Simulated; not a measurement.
C$_{3}$H$_{7}$F, singlet: at the end structure of a reaction step.

The input file, in.yaml:

```yaml
crystal:
  periodic: [false, false, false]
  atoms:
    - {symbol: F, position_ang: [-2.229310, 1.280874, 0.193500]}
    - {symbol: C, position_ang: [0.262466, -0.326906, -0.527739]}
    - {symbol: H, position_ang: [-0.116098, -0.849366, -1.404618]}
    - {symbol: C, position_ang: [0.263133, -1.094356, 0.747397]}
    - {symbol: C, position_ang: [0.679579, 0.929205, -0.667212]}
    - {symbol: H, position_ang: [1.075857, 1.489724, 0.174414]}
    - {symbol: H, position_ang: [0.661540, 1.428709, -1.629033]}
    - {symbol: H, position_ang: [-1.374200, 1.061432, -0.115080]}
    - {symbol: H, position_ang: [0.652405, -0.499019, 1.574799]}
    - {symbol: H, position_ang: [-0.748539, -1.422879, 1.002731]}
    - {symbol: H, position_ang: [0.873170, -1.997519, 0.650841]}
basis:
  gaussian: {orbitals: def2-SVP}
hamiltonian: {xc: {name: wB97M-V}}
```

Launched with

```bash
dft run in.yaml --threads 4 --pin off --events-out ev --progress --plain --max-ram 9574MiB
```

Output of the program:

```
Functional definition: wB97M-V
  name "wB97M-V"
  cite "Mardirossian & Head-Gordon, J. Chem. Phys. 144, 214110 (2016) doi:10.1063/1.4952647"
  cite "Becke, J. Chem. Phys. 107, 8554 (1997) doi:10.1063/1.475007"
  cite "Vydrov & Van Voorhis, J. Chem. Phys. 133, 244103 (2010) doi:10.1063/1.3521275"
  # Of w^i u^j: cxij and so on, Table III.
  parameter omega = 0.3/bohr
  parameter cx = 0.15
  parameter cx01 = 1.007
  parameter cx10 = 0.259
  parameter css00 = 0.443
  parameter css04 = -1.437
  parameter css10 = -4.535
  parameter css20 = -3.390
  parameter css43 = 4.278
  parameter cos00 = 1.000
  parameter cos10 = 1.358
  parameter cos20 = 2.924
  parameter cos21 = -8.812
  parameter cos60 = -1.390
  parameter cos61 = 9.142
  parameter b = 6.0
  parameter c = 0.01
  gx(w, u) = 1 - cx + cx01*u + cx10*w
  gss(w, u) = css00 + css04*u^4 + css10*w + css20*w^2 + css43*w^4*u^3
  gos(w, u) = cos00 + cos10*w + (cos20 + cos21*u)*w^2 + (cos60 + cos61*u)*w^6
  exchange = spin_sum(e_x_unif_sr(omega)*gx(b97_w, b97_u_x)) + cx*exact_x_sr(omega) + exact_x_lr(omega)
  correlation = spin_sum(e_c_pw_mod_same_spin*gss(b97_w, b97_u_same))
      + integral(e_c_pw_mod_opposite_spin*gos(b97_w_opposite, b97_u_opposite)) + vv10(b, c)
1028 factors; their error is unknown
252 factors; integrals over basis functions are off by at most 8.2e-6 eV
mean field evaluation 1: about -5930.6689 eV, gradient 4.0e1 eV
mean field evaluation 2: about -5932.4061 eV, gradient 3.1e1 eV
mean field evaluation 4: about -5934.0591 eV, gradient 1.2e0 eV
mean field evaluation 8: about -5934.0401 eV, gradient 2.4e-1 eV
mean field evaluation 16: about -5934.0403 eV, gradient 5.0e-5 eV
mean field -5934.04027832 eV, -218.0719579914 hartree, gradient 5.0e-5 eV, S^2 0.000000; 0 other end points of the search recorded, 0 dependent functions left out
reference -5934.04031335 eV, -218.0719592784 hartree; 17, 17 occupied and 74, 74 virtual orbitals, 1028 factors
Total energy: -5934.04031335 eV, -218.0719592784 hartree
```

The lines “mean field evaluation” count trial sets of orbitals through the whole run, from several starts and some on an approximate energy, so they need not fall steadily or lie above the final value.

Hardware: 4 CPU threads of an Intel Xeon 6975P-C, shared host. Wall time about 1.1 s.
